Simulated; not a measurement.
CdF2:
```cif
data_Cd4F8
_chemical_formula_sum 'Cd4 F8'
_space_group_name_H-M_alt 'Fm-3m'
_space_group_IT_number 225
_space_group_name_Hall '-F 4 2 3'
_cell_length_a 5.38397
_cell_length_b 5.38397
_cell_length_c 5.38397
_cell_angle_alpha 90.000
_cell_angle_beta 90.000
_cell_angle_gamma 90.000
loop_
_atom_site_label
_atom_site_type_symbol
_atom_site_symmetry_multiplicity
_atom_site_Wyckoff_symbol
_atom_site_fract_x
_atom_site_fract_y
_atom_site_fract_z
_atom_site_occupancy
Cd1 Cd 4 a 0.00000 0.00000 0.00000 1
F1 F 8 c 0.25000 0.25000 0.25000 1
```
(The calculation used a cell of 3 atoms; values per cell refer to that cell.)

A property workflow with PBEsol (plane waves, PAW), all on one shared machine, so costs are rough. They are CPU times relative to one bare SCF run on the 9×9×9 mesh. The meshes differ little, so most of the spread comes from the kind of calculation.

```tsv
step	k-mesh, cutoff	relative cost
first relaxation (coarse mesh)	8×8×8, 420 eV	2
final relaxation	9×9×9, 420 eV	?
SCF, bands and DOS	9×9×9, 420 eV	?
effective masses	9×9×9, 420 eV	1.0
optical spectrum (independent particles)	8×8×8, 420 eV	20
SCF and bands with spin–orbit coupling	7×7×7, 420 eV	20
HSE06 SCF and levels	7×7×7, 420 eV	?
elastic tensor (finite strains)	9×9×9, 420 eV	10
ε∞ and Born charges (DFPT)	9×9×9, 420 eV	6
six volumes for the equation of state	9×9×9, 420 eV	6
```

Problem. Estimate the withheld costs.

Solution. 
- HSE06 SCF and levels, relative cost: 100
- final relaxation, relative cost: 1
- SCF, bands and DOS, relative cost: 3

What the dearer levels buy for the gap (measured 7.80 eV: indirect W–Γ; temperature not stated; as given in Giancarlo Cappellini, Jürgen Furthmüller, Emiliano Cadelano et al., Physical Review B (2013), arXiv:1302.2571):

```
level                k-mesh, cutoff  gap (eV)  cost per irreducible k-point (band points: see below)      miss (eV)
-------------------  --------------  --------  ---------------------------------------------------------  ---------
PBEsol                9×9×9, 420 eV      2.94                                                          1      -4.86
PBEsol + spin–orbit   7×7×7, 420 eV      2.94                                                         40      -4.86
HSE06                 7×7×7, 420 eV      5.22                                                        200      -2.58
```

The PBEsol cost of 1 is the bare SCF run, without band points; the other two costs include them, so the ratios overstate what spin–orbit coupling and HSE06 add to the SCF alone.

No level comes within 20 % of the measured gap; the closest is HSE06.

Two routes to the bulk modulus. The equation of state gives 108 GPa at cost 6; the elastic tensor gives K_Reuss = 108 GPa at cost 10, with the shear constants besides. These rough costs are too close to rank the two. The moduli differ by 0.0 %.

Two routes to ε∞ (mean of the diagonal, meshes as listed). Independent particles give 3.02 at cost 20; DFPT with local fields gives 2.91 at cost 6 (that run also yields Born charges); measured 2.40.

The cell was relaxed with PBEsol under the symmetry of its start. Scalar-relativistic: spin–orbit coupling is off unless named, which matters more the heavier the elements.

Potentials: the later of the program's two PAW sets.
